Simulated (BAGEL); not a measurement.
# PF3 (phosphorus trifluoride): PBE0/6-311+G(d,p) (density fitting with qzvpp-jkfit)

What is the energy change on altering one bond length of PF3 (phosphorus trifluoride) at PBE0/6-311+G** (density fitting with qzvpp-jkfit)? 

The results are computed with BAGEL 1.2.2.

8 further runs of the same task are left out: 2 that didn't finish, 6 set aside as unsound or not needed.

**The experiment to reproduce.**

NIST CCCBDB quotes, for the gas: dipole moment 1.03 D.

How close the calculation comes is told below.

## 1. The structure to begin with

The species is PF3 (4 atoms), meant as a singlet with charge 0. SMILES: `FP(F)F`. The shape is that of a PBE0-D4/def2-TZVP optimisation.

Bond lengths: F1–P2 1.572 Å, P2–F3 1.572 Å, P2–F4 1.572 Å. Angles: F1–P2–F3 97.6°, F1–P2–F4 97.6°, F3–P2–F4 97.6°.

## 2. The energy at PBE0/6-311+G(d,p) (density fitting with qzvpp-jkfit)

input.json reads:

```json
{ "bagel" : [

{
  "title" : "molecule",
  "basis" : "6-311+gss.json",
  "df_basis" : "qzvpp-jkfit",
  "angstrom" : true,
  "geometry" : [
    { "atom" : "F", "xyz" : [    0.834400,   -0.663200,    0.874500 ] },
    { "atom" : "P", "xyz" : [   -0.297500,    0.314600,    0.392300 ] },
    { "atom" : "F", "xyz" : [   -1.061900,   -0.696500,   -0.536900 ] },
    { "atom" : "F", "xyz" : [    0.525000,    1.045200,   -0.730000 ] }
  ]
},
{
  "title" : "ks",
  "xc_func" : "pbe0"
},
{
  "title" : "print",
  "file" : "orbitals.molden",
  "orbitals" : true
}

]}
```

The basis set 6-311+G** is read from a file made from the Basis Set Exchange's data (not shown).

The run is started by

```sh
$ BAGEL_NUM_THREADS=1 BAGEL input.json > input.out
```

The program printed:

```text
* using 1 threads per process

  ===============================================================
  ===============================================================

  *** Geometry ***

  { "atom" : "F", "xyz" : [      1.576787,     -1.253266,      1.652565 ] },
  { "atom" : "P", "xyz" : [     -0.562194,      0.594508,      0.741340 ] },
  { "atom" : "F", "xyz" : [     -2.006700,     -1.316194,     -1.014594 ] },
  { "atom" : "F", "xyz" : [      0.992106,      1.975142,     -1.379500 ] },

  Number of auxiliary basis functions:      359

  Since a DF basis is specified, we compute 2- and 3-index integrals:
    o Being stored without compression. Storage requirement is 0.026 GB

  Number of basis functions:       96
  Number of electrons      :       42

    * METHOD: MOLECULE                             0.19

  *** Kohn-Sham DFT ***

    * Removing 5809 points whose weight is below 1.00e-10
    * Grid points: 53815

  === Nuclear Repulsion ===
   190.7620925007

       - DIIS with orbital gradients will be used.

  === KS iteration (pbe0 / 6-311+gss.json) ===
      0       -551.14027138          0.39165448           0.46
      1       -492.91361615          0.51833322           0.50
      2       -563.45624674          0.30026034           0.42
      3       -626.15510385          0.20826973           0.28
      4       -640.19287904          0.03591211           0.28
      5       -640.60022558          0.01362526           0.29
      6       -640.62520984          0.00989956           0.28
      7       -640.65069148          0.00093113           0.28
      8       -640.65092378          0.00008557           0.28
      9       -640.65092635          0.00001288           0.28
     10       -640.65092639          0.00000502           0.29
     11       -640.65092639          0.00000416           0.28
     12       -640.65092639          0.00000056           0.28
     13       -640.65092639          0.00000030           0.39
     14       -640.65092639          0.00000011           0.29
     15       -640.65092639          0.00000001           0.28
     16       -640.65092639          0.00000001           0.29
    * SCF iteration converged.

    * Permanent dipole moment:
           (    0.268453,    -0.284017,    -0.354224) a.u.

    * METHOD: KS                                   5.84

    * METHOD: PRINT                                0.02

  ===============================================================
```

Wall time 6.3 s (1 thread of Intel Xeon Platinum 8259CL at 2.50GHz (Skylake/Cascade Lake), shared host); peak memory 0.27 GiB.

## 3. The distorted shape

job.json reads:

```json
{ "bagel": [

{
  "title": "molecule",
  "basis": "6-311+gss.json",
  "df_basis": "qzvpp-jkfit",
  "angstrom": true,
  "geometry": [
    { "atom": "F", "xyz": [       0.423128,      -1.028519,       1.435680 ] },
    { "atom": "P", "xyz": [      -0.708772,      -0.050719,       0.953480 ] },
    { "atom": "F", "xyz": [      -1.473172,      -1.061819,       0.024280 ] },
    { "atom": "F", "xyz": [       0.525000,       1.045200,      -0.730000 ] }
  ]
},

{ "title": "ks", "xc_func": "pbe0" },

{ "title": "print", "file": "orbitals.molden", "orbitals": true }

]}
```

The basis set 6-311+G** is read from a file made from the Basis Set Exchange's data (not shown).

The run is started by

```sh
$ BAGEL_NUM_THREADS=1 BAGEL job.json > job.out
```

The program printed:

```text
* using 1 threads per process

  ===============================================================
  ===============================================================

  *** Geometry ***

  { "atom" : "F", "xyz" : [      0.799596,     -1.943619,      2.713042 ] },
  { "atom" : "P", "xyz" : [     -1.339385,     -0.095845,      1.801816 ] },
  { "atom" : "F", "xyz" : [     -2.783892,     -2.006547,      0.045883 ] },
  { "atom" : "F", "xyz" : [      0.992106,      1.975142,     -1.379500 ] },

  Number of auxiliary basis functions:      359

  Since a DF basis is specified, we compute 2- and 3-index integrals:
    o Being stored without compression. Storage requirement is 0.026 GB

  Number of basis functions:       96
  Number of electrons      :       42

    * METHOD: MOLECULE                             0.26

  *** Kohn-Sham DFT ***

    * Removing 5044 points whose weight is below 1.00e-10
    * Grid points: 54580

  === Nuclear Repulsion ===
   167.9211583781

       - DIIS with orbital gradients will be used.

  === KS iteration (pbe0 / 6-311+gss.json) ===
      0       -538.67244527          0.37934788           0.47
      1       -425.42680593          0.18500485           0.50
      2       -563.68543589          0.28807834           0.44
      3       -591.22955834          0.19714516           0.44
      4       -617.63543147          0.14851991           0.46
      5       -619.07889156          0.13800330           0.45
      6       -621.14499189          0.12686177           0.45
      7       -571.79739161          0.16716831           0.45
      8       -637.91186917          0.08202127           0.42
      9       -640.52480292          0.00929343           0.38
     10       -640.54960502          0.00348872           0.44
     11       -640.55286892          0.00154801           0.42
     12       -640.55329745          0.00142191           0.34
     13       -640.55388598          0.00023892           0.30
     14       -640.55390960          0.00003610           0.29
     15       -640.55390999          0.00000645           0.29
     16       -640.55391000          0.00000337           0.29
     17       -640.55391001          0.00000080           0.28
     18       -640.55391001          0.00000046           0.28
     19       -640.55391001          0.00000010           0.29
     20       -640.55391001          0.00000003           0.28
     21       -640.55391001          0.00000002           0.29
     22       -640.55391001          0.00000003           0.29
     23       -640.55391001          0.00000001           0.29
    * SCF iteration converged.

    * Permanent dipole moment:
           (    1.131574,     0.546591,    -1.533446) a.u.

    * METHOD: KS                                   9.45

    * METHOD: PRINT                                0.02

  ===============================================================
```

Wall time 10 s (1 thread of Intel Xeon Platinum 8259CL at 2.50GHz (Skylake/Cascade Lake), shared host); peak memory 0.27 GiB.

## 4. Results

Level: PBE0/6-311+G** (density fitting with qzvpp-jkfit).

```
                                                         quantity          value
                                        first shape: total energy  -640.65093 Eh
                                       first shape: dipole moment         1.34 D
                                         first shape: HOMO energy       -9.49 eV
                                         first shape: LUMO energy       -0.58 eV
                                       first shape: HOMO–LUMO gap        8.90 eV
                                    distorted shape: total energy  -640.55391 Eh
                                   distorted shape: dipole moment         5.04 D
                                     distorted shape: HOMO energy       -9.44 eV
                                     distorted shape: LUMO energy       -4.15 eV
                                   distorted shape: HOMO–LUMO gap        5.30 eV
energy change with the P2–F4 bond stretched from 1.572 to 2.357 Å       2.640 eV
```

**Reading.** With the P2–F4 bond stretched from 1.572 to 2.357 Å the energy rises by 2.64 eV (61 kcal/mol). The first shape isn't relaxed at this level, so the change isn't measured from a minimum. Experiment gives 1.03 D for the dipole moment (NIST CCCBDB), so the computed value is 0.31 D (30 %) too high.
